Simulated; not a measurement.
## How far a parabola holds: energy against volume of zinc-blende CuBr

We consider zinc-blende CuBr, described by LDA (PAW). Settings: plane-wave cutoff 520 eV, 10×10×10 k mesh, Fermi–Dirac smearing 0.01 eV, no spin polarisation, scalar-relativistic PAW data made under PBE. The cell has no free parameter but its volume, all volumes share cutoff and mesh, and the runs aren't spin-polarised. Energies are free energies at the run's smearing, counted from the lowest row; static lattice.

```csv
V (Å³/atom),E (meV/atom)
19.999,7.23
20.416,1.73
20.832,0.00
21.249,1.61
21.666,6.18
22.082,?
```

**Question.** Using a parabola, estimate the missing E at V = 22.082 from the other rows, showing the fit.

**Answer.** With u = V - 20.8, the rows have u = -0.8010, -0.3840, 0.0320, 0.4490, 0.8660. Least squares gives E = 0.024 - 1.1604·u + 9.6550·u². Residuals (row less fit): 0.082, -0.163, 0.003, 0.161, -0.080; standard error 0.181 (degrees of freedom: 2). The fitted curve has its minimum at V = 20.9, where E = -0.01. Its curvature is d²E/dV² = 2 × 9.6550 meV/Å⁶, so B = V0·d²E/dV² × 0.1602 = 64.5 GPa. At the withheld row, u = 1.2820, so E = 0.024 - 1.1604 × 1.2820 + 9.6550 × 1.2820² = 14.405 meV/atom. The calculation gives 13.37 meV/atom, 1.035 meV/atom below the prediction (7.7 % of the range of E in the table). The row lies outside the fitted rows, so this is an extrapolation. From the scatter of the fitted rows alone, a prediction at this place has a standard error of 0.428 meV/atom, so the miss is 2.4 times that.

The residuals are curvature that a parabola lacks, not noise. A solid that stiffens under compression and softens on expansion lies above the parabola at the compressed end and under it at the expanded end, as this row does. A third-order Birch-Murnaghan fit to the whole scan has B0 = 64.2 GPa. Only scans are tabulated whose curvature falls smoothly with volume, and where the parabola meets the shown rows within 5 % of their range and misses the end by 0.1 meV or more.

Measured, for comparison: bulk modulus 36.6 GPa (temperature not stated, no zero-point or thermal correction; as tabulated in Gopakumar et al. (2017), arXiv:1612.07068). Computed less measured: bulk modulus +75 %.
